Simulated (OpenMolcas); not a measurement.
**NO (nitric oxide): a chain of runs**

We compute a series of 9 runs (ROHF/ANO-S-MB, CASSCF(11,8)/ANO-S-VDZ, DMRG(11,8)/ANO-S-VDZ) of NO (nitric oxide). The setting varied is the bond dimension. 

The calculation is run with OpenMolcas 26.06.

**What is known from experiment.**

Nitric oxide is a stable gaseous radical with a regular $^2\Pi$ ground state, the $^2\Pi_{1/2}$ component lying below $^2\Pi_{3/2}$ [1]. Its electric dipole moment is small, $0.15872 \pm 0.00002$ D, a value quoted from earlier work [1].

The rotational and fine-structure constants come from high-resolution spectroscopy, with $1\sigma$ uncertainties. A joint fit to several isotopologues gives $Y_{01} = 51111.1842 \pm 0.0011$ MHz for $^{14}$N$^{16}$O [1]. This Dunham coefficient is close to, but not identical with, the Born–Oppenheimer equilibrium rotational constant. The same fit gives an equilibrium spin-orbit constant of $3695477.03 \pm 0.21$ MHz [1]. For $^{14}$N$^{18}$O in its vibrational ground state, terahertz measurements at room temperature on gas enriched to 97% in $^{18}$O give $3691991.767 \pm 0.053$ MHz [1]. The two differ by about 3485 MHz, mostly because the second is averaged over zero-point vibration; a calculation at the equilibrium bond length is therefore better compared with the first.

The magnetic hyperfine constants of $^{14}$N, measured in $^{14}$N$^{18}$O ($v=0$), are $a = 84.214 \pm 0.039$ MHz for the nuclear spin-orbital term, $b_F = 22.425 \pm 0.14$ MHz for the Fermi contact term, and $c = -58.871 \pm 0.2$ MHz and $d = 112.585 \pm 0.011$ MHz for the dipolar terms [1]. For $^{17}$O, the joint fit gives $a = -173.0583 \pm 0.01$ MHz, $b_F = -35.460 \pm 0.11$ MHz, $c = 92.871 \pm 0.17$ MHz and $d = -206.1216 \pm 0.007$ MHz [1]. All four signs are reversed between the nuclei, as their magnetic moments have opposite signs.

The quadrupole coupling constants of $^{14}$N in $^{14}$N$^{18}$O are $eQq_1 = -1.837 \pm 0.027$ MHz (axial) and $eQq_2 = 23.76 \pm 0.74$ MHz (perpendicular) [1]. The corresponding $^{17}$O values are $-1.425 \pm 0.047$ MHz and $-30.02 \pm 1.6$ MHz [1].

At the nitrogen K-edge, the static soft X-ray absorption spectrum of the gas, recorded with a high-harmonic source, has a strong peak at 399.8 eV and weak peaks around 407.5 eV [2]. They are assigned, with the help of ab initio calculations, to excitation of a nitrogen 1s electron into the $2\pi$ orbital and into Rydberg orbitals, respectively [2]. The measured spectrum agrees well with a synchrotron reference [2].

Sources

[1] "Terahertz spectroscopy of N$^{18}$O and isotopic invariant fit of several nitric oxide isotopologs" (2014, arXiv:1412.4974)
[2] "Real-time observation of electronic, vibrational, and rotational dynamics in nitric oxide with attosecond soft X-ray pulses at 400 eV" (2019, arXiv:1904.10456)

The runs below aren't set against these values.

## Step 1: The structure to begin with

NO has 2 atoms, charge 0, and is taken as a doublet. SMILES: `[N]=O`. Geometry: relaxed at PBE0-D4/def2-TZVP.

Bond lengths: N1–O2 1.140 Å.

## Step 2: A single-point energy at ROHF/ANO-S-MB (run 1)

struct.xyz

```xyz
2

N     -0.483620     0.177030    -0.243990
O      0.483620    -0.177030     0.243990
```

step1.inp

```
&GATEWAY
 Coord=struct.xyz
 Basis=ANO-S-MB
 Group=NoSym

&SEWARD

&SCF
 UHF
 Spin=2
 PrOrbitals=0

&RASSCF
 FileOrb=$Project.UnaOrb
 Spin=2
 Nactel=1 0 0
 Inactive=7
 Ras2=1
 OutOrbitals=Canonical
 OrbListing=Nothing
```

Launch:

```console
export MOLCAS_MEM=1860
pymolcas step1.inp > step1.log
```

The log of the run:

```text
--- Start Module: gateway ---
[...]
--- Stop Module: gateway /rc=_RC_ALL_IS_WELL_ ---
[...]
      Basis functions           10
[...]
--- Start Module: scf ---
[...]
       Convergence after  17 Iterations
[...]
::    Total SCF energy                               -129.0440910322
[...]
      Total spin, S                                     0.5200973333
[...]
--- Stop Module: scf /rc=_RC_ALL_IS_WELL_ ---
[...]
--- Start Module: rasscf ---
[...]
      Number of active orbitals                  1
[...]
      Spin quantum number                      0.5
[...]
      Active orbitals                            1
[...]
      Number of CSFs                             1
[...]
      Number of root(s) required                 1
[...]
      Convergence after 10 iterations
[...]
      printout of CI-coefficients larger than  0.05 for root  1
      energy=    -129.043000
      conf/sym  1     Coeff  Weight
             1  u   1.00000 1.00000
      Natural orbitals and occupation numbers for root  1
      sym 1:   1.000000
      ************************************************************************************************************************
      *                                                    Final results                                                     *
[...]
::    RASSCF root number  1 Total energy:   -129.04299962
[...]
      Total electronic charge=   15.000000
      Total            charge=   -0.000000
[...]
      Dipole Moment (debye):
      Origin of the operator (angstrom)=    0.0321   -0.0118    0.0162
                   X= -1.6703E-01               Y=  6.1142E-02               Z= -8.4269E-02           Total=  1.9682E-01
      Quadrupole Moment (debye*angstrom):
[...]
--- Stop Module: rasscf /rc=_RC_ALL_IS_WELL_ ---
[...]
```

Run time: 4.8 s. Hardware: 1 thread of AMD EPYC 7R43 (Zen 3), shared host; peak memory 0.36 GiB.

## Step 3: A single-point energy at CASSCF(11,8)/ANO-S-VDZ (run 2)

struct.xyz is that of step 2.

step2.inp

```
&gateway
coord=struct.xyz
basis=ANO-S-MB
group=NoSym
&seward
&rasscf
fileorb=$CurrDir/step1.RasOrb
spin=2
nactel=11 0 0
inactive=2
ras2=8
orblisting=Nothing
>>> COPY $Project.RunFile RUNFIL1
>>> COPY $Project.RasOrb INPORB
&gateway
coord=struct.xyz
basis=ANO-S-VDZ
group=NoSym
&seward
>>> COPY $Project.RunFile RUNFIL2
&expbas
&rasscf
fileorb=$Project.ExpOrb
spin=2
nactel=11 0 0
inactive=2
ras2=8
orblisting=Nothing
orbappear=Compact
```

Launch:

```console
export MOLCAS_MEM=1860
pymolcas step2.inp > step2.log
```

The log of the run:

```text
[...]
      Basis functions           10
[...]
      Number of active orbitals                  8
[...]
      Spin quantum number                      0.5
[...]
      Active orbitals                            8
[...]
      Number of CSFs                          1008
[...]
      Number of root(s) required                 1
[...]
      Convergence after  6 iterations
[...]
      printout of CI-coefficients larger than  0.05 for root  1
      energy=    -129.156904
      conf/sym  11111111     Coeff  Weight
             1  22222u00  -0.96538 0.93197
            19  22220u02  -0.05008 0.00251
            41  222uduud  -0.05066 0.00257
            44  222uuudd  -0.06090 0.00371
            74  22u2u20d   0.05669 0.00321
           162  22202u20  -0.14595 0.02130
[...]
      Natural orbitals and occupation numbers for root  1
      sym 1:   1.997880   1.989406   1.973673   1.924353   1.976205   1.025632   0.086824   0.026027
      ************************************************************************************************************************
      *                                                    Final results                                                     *
[...]
::    RASSCF root number  1 Total energy:   -129.15690392
[...]
      Convergence after  9 iterations
[...]
      Natural orbitals and occupation numbers for root  1
      sym 1:   1.998191   1.991284   1.922880   1.974679   1.973558   0.085732   1.024613   0.029065
      ************************************************************************************************************************
      *                                                    Final results                                                     *
[...]
::    RASSCF root number  1 Total energy:   -129.31681222
[...]
      Total electronic charge=   15.000000
      Total            charge=   -0.000000
[...]
```

It took 6.9 s on 1 thread of AMD EPYC 7R43 (Zen 3), shared host; peak memory 0.37 GiB.

Runs 3 to 4 aren't shown in full; the table further down has their settings and results.

## Step 4: The energy at DMRG(11,8)/ANO-S-VDZ (bond dimension 8) (run 5)

struct.xyz is that of step 3.

step5.input

```
&GATEWAY
  COORD
  struct.xyz
  BASIS
  ANO-S-VDZ
  GROUP
  NoSym

&SEWARD

&RASSCF
  FILEORB
  $CurrDir/step2.RasOrb
  SPIN
  2
  NACTEL
  11 0 0
  INACTIVE
  2
  RAS2
  8
  ORBLISTING
  Nothing
  ORBAPPEAR
  Compact
  DMRG
  RGINPUT
  nsweeps = 6
  max_bond_dimension = 8
  EndRG
```

Launch:

```console
export MOLCAS_MEM=1860
pymolcas step5.input > step5.log
```

The log of the run:

```text
--- Start Module: gateway ---
[...]
--- Stop Module: gateway /rc=_RC_ALL_IS_WELL_ ---
--- Start Module: seward ---
[...]
      Basis functions           18
--- Stop Module: seward /rc=_RC_ALL_IS_WELL_ ---
[...]
--- Start Module: rasscf ---
[...]
      Number of active orbitals                  8
[...]
      Spin quantum number                      0.5
[...]
      Active orbitals                            8
[...]
      Jacobi-Davidson threshold                   0.100E-10
[...]
      Number of root(s) required                 1
[...]
      Convergence after  7 iterations
[...]
      Natural orbitals and occupation numbers for root  1
      sym 1:   1.998932   1.994299   1.938756   1.981882   1.978687   0.067479   1.017433   0.022531
      ************************************************************************************************************************
      *                                                    Final results                                                     *
[...]
::    RASSCF root number  1 Total energy:   -129.30570872
[...]
      Total electronic charge=   15.000000
      Total            charge=   -0.000000
[...]
      Dipole Moment (debye):
      Origin of the operator (angstrom)=    0.0321   -0.0118    0.0162
                   X=  1.4463E-01               Y= -5.2944E-02               Z=  7.2969E-02           Total=  1.7043E-01
      Quadrupole Moment (debye*angstrom):
[...]
--- Stop Module: rasscf /rc=_RC_ALL_IS_WELL_ ---
[...]
```

Wall time 22 s (1 thread of AMD EPYC 7R43 (Zen 3), shared host); peak memory 0.36 GiB.

Runs 6 to 8 aren't shown in full; the table further down has their settings and results.

## Step 5: The energy at DMRG(11,8)/ANO-S-VDZ (bond dimension 128) (run 9)

struct.xyz is that of step 4.

step9.input

```
&gateway
coord
struct.xyz
basis
ANO-S-VDZ
group
NoSym
&seward
&rasscf
fileorb
$CurrDir/step2.RasOrb
spin
2
nactel
11 0 0
inactive
2
ras2
8
orblisting
Nothing
orbappear
Compact
dmrg
rginput
nsweeps = 6
max_bond_dimension = 128
EndRG
```

Launch:

```console
export MOLCAS_MEM=1860
pymolcas step9.input > step9.log
```

The log of the run:

```text
--- Start Module: gateway ---
[...]
--- Stop Module: gateway /rc=_RC_ALL_IS_WELL_ ---
--- Start Module: seward ---
[...]
      Basis functions           18
--- Stop Module: seward /rc=_RC_ALL_IS_WELL_ ---
[...]
--- Start Module: rasscf ---
[...]
      Number of active orbitals                  8
[...]
      Spin quantum number                      0.5
[...]
      Active orbitals                            8
[...]
      Jacobi-Davidson threshold                   0.100E-10
[...]
      Number of root(s) required                 1
[...]
      Convergence after  4 iterations
[...]
      Natural orbitals and occupation numbers for root  1
      sym 1:   1.998191   1.991283   1.922880   1.974679   1.973558   0.085732   1.024613   0.029065
      ************************************************************************************************************************
      *                                                    Final results                                                     *
[...]
::    RASSCF root number  1 Total energy:   -129.31681222
[...]
      Total electronic charge=   15.000000
      Total            charge=   -0.000000
[...]
      Dipole Moment (debye):
      Origin of the operator (angstrom)=    0.0321   -0.0118    0.0162
                   X=  1.8616E-01               Y= -6.8146E-02               Z=  9.3921E-02           Total=  2.1937E-01
      Quadrupole Moment (debye*angstrom):
[...]
--- Stop Module: rasscf /rc=_RC_ALL_IS_WELL_ ---
[...]
```

It took 30 s on 1 thread of AMD EPYC 7R43 (Zen 3), shared host; peak memory 0.36 GiB.

## Step 6: The series

| run | level | bond dimension | active rule | energy (Eh) | dipole moment (D) of the reference | wall time |
| --- | --- | --- | --- | --- | --- | --- |
| 1 | ROHF/ANO-S-MB | – | – | -129.043000 | 0.20 | 4.8 s |
| 2 | CASSCF(11,8)/ANO-S-VDZ | – | full valence | -129.316812 | 0.22 | 6.9 s |
| 3 | DMRG(11,8)/ANO-S-VDZ (bond dimension 2) | 2 | full valence | -128.962763 | 1.40 | 59 s |
| 4 | DMRG(11,8)/ANO-S-VDZ (bond dimension 4) | 4 | full valence | -129.276645 | 0.15 | 21 s |
| 5 | DMRG(11,8)/ANO-S-VDZ (bond dimension 8) | 8 | full valence | -129.305709 | 0.17 | 22 s |
| 6 | DMRG(11,8)/ANO-S-VDZ (bond dimension 16) | 16 | full valence | -129.315165 | 0.21 | 69 s |
| 7 | DMRG(11,8)/ANO-S-VDZ (bond dimension 32) | 32 | full valence | -129.316786 | 0.22 | 24 s |
| 8 | DMRG(11,8)/ANO-S-VDZ (bond dimension 64) | 64 | full valence | -129.316812 | 0.22 | 20 s |
| 9 | DMRG(11,8)/ANO-S-VDZ (bond dimension 128) | 128 | full valence | -129.316812 | 0.22 | 30 s |

Convergence of the total energy of doublet NO with the bond dimension, against the last point:

| bond dimension | from the last (mEh) | wall time |
| --- | --- | --- |
| 2 | +354.050 | 59 s |
| 4 | +40.167 | 21 s |
| 8 | +11.103 | 22 s |
| 16 | +1.648 | 69 s |
| 32 | +0.026 | 24 s |
| 64 | +0.000 | 20 s |
| 128 | +0.000 | 30 s |

Convergence of the dipole moment (CASSCF density) of doublet NO with the bond dimension, against the last point:

```
bond dimension  from the last (D)  wall time
             2            +1.1817       59 s
             4            -0.0734       21 s
             8            -0.0489       22 s
            16            -0.0101       69 s
            32            -0.0004       24 s
            64            +0.0000       20 s
           128            +0.0000       30 s
```

## Step 7: What came out

| quantity | value |
| --- | --- |
| run 9, DMRG(11,8)/ANO-S-VDZ: total energy | -129.31681 Eh |
| run 9, DMRG(11,8)/ANO-S-VDZ: dipole moment (CASSCF density) | 0.22 D |

What this shows: For the total energy of doublet NO to stay within 10 mEh of the last point, 16 is the first point of the series from which all later ones do (69 s against 30 s). For the total energy of doublet NO to stay within 2 mEh of the last point, 16 is the first point of the series from which all later ones do (69 s against 30 s). For the dipole moment (CASSCF density) of doublet NO to stay within 0.01 D of the last point, 32 is the first point of the series from which all later ones do (24 s against 30 s). In run 1 the basis is minimal, so the values are rough. All runs together took 4.3 min, the longest 69 s.
